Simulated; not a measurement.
**Al₂+ (doublet): the correlation ladder, def2-QZVPP**

Aim: climb from Hartree-Fock through coupled cluster for Al₂+ (doublet) at one geometry and basis, and see what each rung misses.

Computed with an electronic-structure code, Gaussian basis. Level: def2-QZVPP, core rule «outside noble gas», up to 10 orbitals frozen.

The runs, in order: UHF; ROHF; CCSD(T) on UHF.

2 further runs of the same task are left out: 2 set aside as unsound or not needed.

## 1. The system

The geometry is a PBE0/def2-TZVP stationary point (not a proven minimum) of the parent state, kept for this charge and spin.

2 atoms, charge 1, spin multiplicity 2.

Atoms are counted from 1 here; the program's logs count them from 0.

No contacts short enough for the rule that draws bonds.

As a file:

```xyz
2
Al2
Al    0.00000    0.00000    0.00000
Al    0.00000    0.00000    3.03105
```

In the tables R marks a restricted open-shell determinant and U an unrestricted one; energies count from the table's Hartree-Fock row.

## 2. UHF

File in.yaml:

```yaml
crystal:
  periodic: [false, false, false]
  atoms:
    - {symbol: Al, position_ang: [0.000000, 0.000000, 0.000000]}
    - {symbol: Al, position_ang: [0.000000, 0.000000, 3.031047]}
basis:
  gaussian: {orbitals: "def2-QZVPP.json"}
total_charge: 1
magnetization: {spin_polarized: true, initial_magnetization: 1}
hamiltonian: {xc: hf}
output: {orbitals: {seedname: orbitals}}
```

Started as:

```console
$ dft run in.yaml --threads 1 --pin off --events-out ev --progress --plain --max-ram 2393MiB
```

The log of the run:

```text
Functional definition: HF
  name "HF"
  cite "Fock, Z. Phys. 61, 126 (1930) doi:10.1007/BF01340294"
  parent pbe
  exchange = exact_x
  correlation = 0
888 factors; their error is unknown
mean field evaluation 1: about -13158.9711 eV, gradient 4.3e0 eV
mean field evaluation 2: about -13159.2169 eV, gradient 2.0e0 eV
mean field evaluation 4: about -13159.3105 eV, gradient 2.9e-1 eV
mean field evaluation 8: about -13159.3137 eV, gradient 6.1e-2 eV
mean field evaluation 16: about -13158.9014 eV, gradient 2.9e0 eV
mean field evaluation 32: about -13157.9601 eV, gradient 5.0e0 eV
mean field evaluation 64: about -13158.5854 eV, gradient 4.4e-1 eV
mean field -13159.38219988 eV, -483.5983760961 hartree, gradient 2.7e-5 eV, S^2 0.817836; 2 other end points of the search recorded, 0 dependent functions left out
reference -13159.38219988 eV, -483.5983760961 hartree; 13, 12 occupied and 127, 128 virtual orbitals, 888 factors
Total energy: -13159.38219988 eV, -483.5983760961 hartree
```

Wall time 7.5 s (1 thread of AMD EPYC 9B14, shared host); peak memory 0.31 GiB.

From the report: ⟨S²⟩ of the determinant 0.818 (pure doublet: 0.75).

## 3. ROHF

in.yaml: that of step 2 with these lines changed.

```diff
@@ -8,3 +8,3 @@
 total_charge: 1
-magnetization: {spin_polarized: true, initial_magnetization: 1}
+magnetization: {spin_polarized: false, initial_magnetization: 1}
 hamiltonian: {xc: hf}
```

Launched as before.

The log of the run:

```text
Functional definition: HF
  name "HF"
  cite "Fock, Z. Phys. 61, 126 (1930) doi:10.1007/BF01340294"
  parent pbe
  exchange = exact_x
  correlation = 0
888 factors; their error is unknown
mean field evaluation 1: about -13158.9784 eV, gradient 4.4e0 eV
mean field evaluation 2: about -13159.0732 eV, gradient 1.6e0 eV
mean field evaluation 4: about -13159.0862 eV, gradient 1.2e-1 eV
mean field evaluation 8: about -13159.1547 eV, gradient 5.3e-2 eV
mean field evaluation 16: about -13159.1548 eV, gradient 2.1e-5 eV
mean field evaluation 32: about -13158.8278 eV, gradient 2.3e0 eV
mean field evaluation 64: about -13158.5844 eV, gradient 4.8e-1 eV
mean field -13159.15475737 eV, -483.5900177378 hartree, gradient 2.1e-5 eV, S^2 0.750000; 3 other end points of the search recorded, 0 dependent functions left out
reference -13159.15475737 eV, -483.5900177378 hartree; 13, 12 occupied and 127, 128 virtual orbitals, 888 factors
Total energy: -13159.15475737 eV, -483.5900177378 hartree
```

Wall time 4.9 s (1 thread of AMD EPYC 9B14, shared host); peak memory 0.31 GiB.

## 4. CCSD(T) on UHF

in.yaml: that of step 3 with these lines changed.

```diff
@@ -8,4 +8,3 @@
 total_charge: 1
-magnetization: {spin_polarized: false, initial_magnetization: 1}
-hamiltonian: {xc: hf}
-output: {orbitals: {seedname: orbitals}}
+magnetization: {spin_polarized: true, initial_magnetization: 1}
+correlation: {method: ccsd_t, electrons: outside_noble_gas}
```

Started as:

```console
$ dft run in.yaml --threads 4 --pin off --events-out ev --progress --plain --max-ram 9574MiB
```

The log of the run, shortened:

```text
Functional definition: HF
  name "HF"
  cite "Fock, Z. Phys. 61, 126 (1930) doi:10.1007/BF01340294"
  parent pbe
[...]
825 factors; integrals over basis functions are off by at most 6.1e-4 eV
[...]
mean field -13159.38262054 eV, -483.5983915551 hartree, gradient 2.2e-6 eV, S^2 0.817836; 12 other end points of the search recorded, 0 dependent functions left out
determinant -13159.38262054 eV, -483.5983915551 hartree, with singles and doubles -13162.22401968 eV, -483.7028110475 hartree
determinant -13158.60181467 eV, -483.5696974684 hartree, with singles and doubles -13161.60297414 eV, -483.6799880448 hartree
determinant -13156.70182177 eV, -483.4998740171 hartree, with singles and doubles -13159.97179373 eV, -483.6200432702 hartree
10 core orbitals not correlated: weight in the atoms' cores, before any rotation towards them, 1.000 or more for the frozen orbitals, at most 0.000 for the correlated occupied ones
reference -13159.38262054 eV, -483.5983915551 hartree; 3, 2 occupied and 127, 128 virtual orbitals, 825 factors
second order -2.01420022 eV of doubles, -0.00000000 eV of singles
cycle   1  -2.67125111 eV  change   -9.3e-2 eV  update   3.0e-2
[...]
cycle  10  -2.69783027 eV  change    2.0e-6 eV  update   1.6e-6
perturbative correction -0.08256387 eV, -0.0030341661 hartree
Total energy: -13162.16301468 eV, -483.7005691551 hartree
```

Run time: 7 s. Hardware: 4 threads of AMD EPYC 9B14, shared host; peak memory 1 GiB.

From the report: ⟨S²⟩ of the determinant 0.818 (pure doublet: 0.75); correlation -2.7804 eV; T1 0.027; largest double amplitude 0.07.

## 5. All levels against the top one

No level here is safe as a reference; UCCSD(T) serves as a yardstick only. 

```csv
method,energy from the lowest ROHF (kcal/mol),from UCCSD(T) (kcal/mol),time
ROHF,0.00,+69.37,
UHF,-5.25,+64.12,
UMP2,-51.70,+17.67,
UCCSD,-67.47,+1.90,
UCCSD(T),-69.37,0,7 s
```

## 6. Results

| quantity | value |
| --- | --- |
| UCCSD(T) from the ROHF energy | -3.0083 eV |
| UMP2 from UCCSD(T) | +17.67 kcal/mol |
